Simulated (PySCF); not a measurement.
# SO2 (sulfur dioxide): PBE/STO-3G

What is the vertical ionisation energy of SO2 (sulfur dioxide) at PBE/STO-3G? 

Program for the calculation: PySCF 2.14.0.

14 further runs of the same task are left out: 7 that didn't finish, 7 set aside as unsound or not needed.

**Experimental background.**

From NIST CCCBDB, for the gas: vertical ionisation energy 12.5 eV.

How close the calculation comes is told below.

**1. The molecule**

The species is SO2 (3 atoms), meant as a singlet with charge 0. SMILES: `O=S=O`. The shape is that of a PBE0-D4/def2-TZVP optimisation.

Bond lengths: O1–S2 1.431 Å, S2–O3 1.431 Å. Angles: O1–S2–O3 118.9°.

**2. A single-point energy at PBE/STO-3G**

calc.py

```python
from pyscf import gto, dft

system = gto.M(
    atom=[
    ('O', (-0.974420, 0.645900, -0.459510)),
    ('S', (0.269520, 0.357380, 0.186790)),
    ('O', (0.704900, -1.003280, 0.272720)),
],
    spin=0,
    max_memory=1860,
    verbose=3,
    basis='sto-3g',
)

mf = dft.RKS(system, xc='pbe')
mf.grids.level = 5
mf.conv_tol = 1e-10
mf.kernel()
if not mf.converged:
    mf = mf.newton().run(mf.mo_coeff, mf.mo_occ)

etot = mf.e_tot
print('E(%s) = %.9f' % ('PBE', etot))
```

On the command line:

```console
$ OMP_NUM_THREADS=1 python calc.py
```

Standard output:

```text
converged SCF energy = -541.620911332303
E(PBE) = -541.620911332
```

Wall time 1.4 s (1 thread of AMD EPYC 9R45 (Zen 5), shared host); peak memory 0.19 GiB.

**3. The doublet cation, same level**

job.py

```python
from pyscf import gto, dft

molecule = gto.M(
    atom='''
O     -1.841387     1.220574    -0.868348
S      0.509319     0.675350     0.352982
O      1.332068    -1.895924     0.515366
''',
    verbose=3,
    unit='bohr',
    spin=1,
    charge=1,
    basis='sto-3g',
    max_memory=1860,
)

mf = dft.UKS(molecule, xc='pbe')
mf.conv_tol = 1e-10
mf.grids.level = 5
mf.kernel()
if not mf.converged:
    mf = mf.newton().run(mf.mo_coeff, mf.mo_occ)

energy = mf.e_tot
print('E = %.10f Eh' % energy)
```

On the command line:

```console
$ OMP_NUM_THREADS=1 python job.py
```

Standard output:

```text
converged SCF energy = -541.347102438354  <S^2> = 0.75245349  2S+1 = 2.002452
E = -541.3471024384 Eh
```

It took 2.4 s on 1 thread of AMD EPYC 9R45 (Zen 5), shared host; peak memory 0.2 GiB.

**4. What came out**

At PBE/STO-3G:

| quantity | value |
| --- | --- |
| singlet SO2: total energy | -541.62091 Eh |
| singlet SO2: dipole moment | 1.23 D |
| singlet SO2: HOMO energy | -1.83 eV |
| singlet SO2: LUMO energy | 0.43 eV |
| singlet SO2: HOMO–LUMO gap | 2.26 eV |
| doublet cation: total energy | -541.34710 Eh |
| doublet cation: HOMO energy (highest over α and β) | -14.23 eV |
| doublet cation: LUMO energy (lowest over α and β) | -12.98 eV |
| doublet cation: ⟨S²⟩ | 0.752 |
| vertical ionisation energy (to the doublet cation) | 7.451 eV |

In words: Removing an electron at fixed nuclei costs 7.45 eV (719 kJ/mol). The negative HOMO energy of the first species, 1.83 eV, lies 5.62 eV below that difference. The measured vertical value is 12.50 eV (NIST CCCBDB): this level is 5.05 eV (40 %) too low. In a minimal basis such a difference can be off by several eV, whatever the method. Mulliken charges (singlet SO2) run from -0.36 on O1 to +0.73 on S2. Mulliken charges (doublet cation) run from -0.06 on O1 to +1.12 on S2.
